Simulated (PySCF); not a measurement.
# CPO− (SMILES [O-]C#P) at r2SCAN/ANO-RCC-VTZP (sfX2C)

Aim: the vertical ionisation energy of CPO− at r2SCAN/ANO-RCC-VTZP (sfX2C), from 2 runs. The job is set up through a Python script.

Program for the calculation: PySCF 2.14.0.

## (1) The molecule

CPO−: 3 atoms, total charge -1, spin state singlet. As SMILES, `[O-]C#P`. Geometry: relaxed at GFN2-xTB.

Bond lengths: O1–C2 1.191 Å, C2–P3 1.580 Å. Angles: O1–C2–P3 179.9°.

## (2) A single-point energy at r2SCAN/ANO-RCC-VTZP (sfX2C)

The input, input.py:

```python
# [O-]C#P
from pyscf import gto, dft

system = gto.Mole()
system.atom = '''
O    0.777240   0.927660   0.529290
C    0.076510   0.090600   0.052160
P   -0.853750  -1.018250  -0.581450
'''
system.basis = 'ano-rcc-vtzp'
system.max_memory = 1860
system.charge = -1
system.verbose = 3
system.build()

myscf = dft.RKS(system)
myscf.xc = 'r2scan'
myscf = myscf.x2c()
myscf.conv_tol = 1e-10
myscf.grids.level = 4
myscf.kernel()
if not myscf.converged:
    myscf = myscf.newton().run(myscf.mo_coeff, myscf.mo_occ)

etot = myscf.e_tot
print(f'total energy: {etot:.8f} hartree')
```

Command:

```
OMP_NUM_THREADS=1 python input.py
```

The log of the run:

```text
converged SCF energy = -455.596305480708
total energy: -455.59630548 hartree
```

Run time: 21 s. Hardware: 1 thread of Arm Neoverse V2, shared host; peak memory 0.49 GiB.

## (3) Doublet neutral CPO

The input, calc.py:

```python
from pyscf import gto, dft

mol = gto.M(
    atom=[
    ('O', (0.777240, 0.927660, 0.529290)),
    ('C', (0.076510, 0.090600, 0.052160)),
    ('P', (-0.853750, -1.018250, -0.581450)),
],
    basis='ano-rcc-vtzp',
    max_memory=1860,
    spin=1,
    verbose=4,
)

myscf = dft.UKS(mol)
myscf.xc = 'r2scan'
myscf = myscf.sfx2c1e()
myscf.conv_tol = 1e-10
myscf.grids.level = 4
myscf.kernel()
if not myscf.converged:
    myscf = myscf.newton().run(myscf.mo_coeff, myscf.mo_occ)

e_tot = myscf.e_tot
print(f'total energy: {e_tot:.8f} hartree')
```

Command:

```
OMP_NUM_THREADS=1 python calc.py
```

The log of the run:

```text
PySCF version 2.14.0

[INPUT] num. atoms = 3
[INPUT] num. electrons = 29
[INPUT] charge = 0
[INPUT] spin (= nelec alpha-beta = 2S) = 1
[INPUT] symmetry False subgroup None
[INPUT] Mole.unit = angstrom
[INPUT] Symbol           X                Y                Z      unit          X                Y                Z       unit  Magmom
[INPUT]  1 O      0.777240000000   0.927660000000   0.529290000000 AA    1.468770733057   1.753023336714   1.000213140471 Bohr   0.0
[INPUT]  2 C      0.076510000000   0.090600000000   0.052160000000 AA    0.144582945790   0.171209186886   0.098568114657 Bohr   0.0
[INPUT]  3 P     -0.853750000000  -1.018250000000  -0.581450000000 AA   -1.613353678847  -1.924213626338  -1.098781255128 Bohr   0.0

nuclear repulsion = 74.3769859459916
number of shells = 12
number of NR pGTOs = 270
number of NR cGTOs = 94
basis = ano-rcc-vtzp
ecp = {}

******** <class 'pyscf.x2c.sfx2c1e.sfX2C1eUKS'> ********
method = sfX2C1eUKS
initial guess = minao
damping factor = 0
level_shift factor = 0
DIIS = <class 'pyscf.scf.diis.CDIIS'>
diis_start_cycle = 1
diis_space = 8
diis_damp = 0
SCF conv_tol = 1e-10
SCF conv_tol_grad = None
SCF max_cycles = 50
direct_scf = True
direct_scf_tol = 1e-13
number electrons alpha = 15  beta = 14
XC library pyscf.dft.libxc version 7.0.0
    S. Lehtola, C. Steigemann, M. J.T. Oliveira, and M. A.L. Marques.,  SoftwareX 7, 1–5 (2018)
XC functionals = r2scan
    J. W. Furness, A. D. Kaplan, J. Ning, J. P. Perdew, and J. Sun.,  J. Phys. Chem. Lett. 11, 8208-8215 (2020)
    J. W. Furness, A. D. Kaplan, J. Ning, J. P. Perdew, and J. Sun.,  J. Phys. Chem. Lett. 11, 9248-9248 (2020)
    J. W. Furness, A. D. Kaplan, J. Ning, J. P. Perdew, and J. Sun.,  J. Phys. Chem. Lett. 11, 8208-8215 (2020)
    J. W. Furness, A. D. Kaplan, J. Ning, J. P. Perdew, and J. Sun.,  J. Phys. Chem. Lett. 11, 9248-9248 (2020)
radial grids:
    Treutler-Ahlrichs [JCP 102, 346 (1995); DOI:10.1063/1.469408] (M4) radial grids

becke partition: Becke, JCP 88, 2547 (1988); DOI:10.1063/1.454033
pruning grids: <function nwchem_prune>
grids dens level: 4
symmetrized grids: False
atomic radii adjust function: <function treutler_atomic_radii_adjust>
small_rho_cutoff = 0

******** <class 'pyscf.x2c.sfx2c1e.SpinFreeX2CHelper'> ********
approx = 1e
xuncontract = 1
Set gradient conv threshold to 1e-05
tot grids = 85944
init E= -455.887391966233
[... the frontier-level lines of each cycle are left out ...]


cycle= 1 E= -455.413790143241  delta_E= 0.474  |g|= 0.45  |ddm|= 2.18
cycle= 2 E= -454.242080569585  delta_E= 1.17  |g|= 1.58  |ddm|= 1.76
cycle= 3 E= -455.49408797877  delta_E= -1.25  |g|= 0.0804  |ddm|= 1.52
cycle= 4 E= -455.497395862908  delta_E= -0.00331  |g|= 0.0449  |ddm|= 0.185
cycle= 5 E= -455.498539112529  delta_E= -0.00114  |g|= 0.0106  |ddm|= 0.0574
cycle= 6 E= -455.498616672515  delta_E= -7.76e-05  |g|= 0.00354  |ddm|= 0.0147
cycle= 7 E= -455.498621763094  delta_E= -5.09e-06  |g|= 0.00402  |ddm|= 0.0121
cycle= 8 E= -455.498632680542  delta_E= -1.09e-05  |g|= 0.000631  |ddm|= 0.00584
cycle= 9 E= -455.498633225622  delta_E= -5.45e-07  |g|= 0.000254  |ddm|= 0.00193
cycle= 10 E= -455.498633275258  delta_E= -4.96e-08  |g|= 8.1e-05  |ddm|= 0.000537
cycle= 11 E= -455.498633280711  delta_E= -5.45e-09  |g|= 4.43e-05  |ddm|= 0.000204
cycle= 12 E= -455.498633281665  delta_E= -9.54e-10  |g|= 4.91e-06  |ddm|= 4.92e-05
cycle= 13 E= -455.498633281679  delta_E= -1.41e-11  |g|= 3.67e-06  |ddm|= 1.32e-05
Extra cycle  E= -455.498633281663  delta_E= 1.61e-11  |g|= 7.32e-06  |ddm|= 1.4e-05
converged SCF energy = -455.498633281663  <S^2> = 0.7609616  2S+1 = 2.0109317
total energy: -455.49863328 hartree
```

Wall time 36 s (1 thread of Arm Neoverse V2, shared host); peak memory 0.51 GiB.

## (4) What came out

Level: r2SCAN/ANO-RCC-VTZP (sfX2C).

| quantity | value |
| --- | --- |
| singlet CPO−: total energy | -455.59631 Eh |
| singlet CPO−: HOMO energy | 0.23 eV |
| singlet CPO−: LUMO energy | 4.95 eV |
| singlet CPO−: HOMO–LUMO gap (to an unbound level, set by the basis) | 4.72 eV |
| doublet neutral CPO: total energy | -455.49863 Eh |
| doublet neutral CPO: dipole moment | 1.04 D |
| doublet neutral CPO: HOMO energy (highest over α and β) | -6.35 eV |
| doublet neutral CPO: LUMO energy (lowest over α and β) | -5.56 eV |
| doublet neutral CPO: ⟨S²⟩ | 0.761 |
| vertical detachment energy (to the doublet neutral) | 2.658 eV |

What this shows: The vertical ionisation energy comes to 2.66 eV (256 kJ/mol). −ε(HOMO) before ionisation, -0.23 eV, is 2.89 eV below this ionisation energy. The HOMO (singlet CPO−) lies at positive energy, 0.23 eV, as semi-local functionals often give for anions; only total energies tell whether the electron is bound. Mulliken charges (doublet neutral CPO) run from -0.37 on P3 to +0.41 on C2; they depend strongly on the basis.
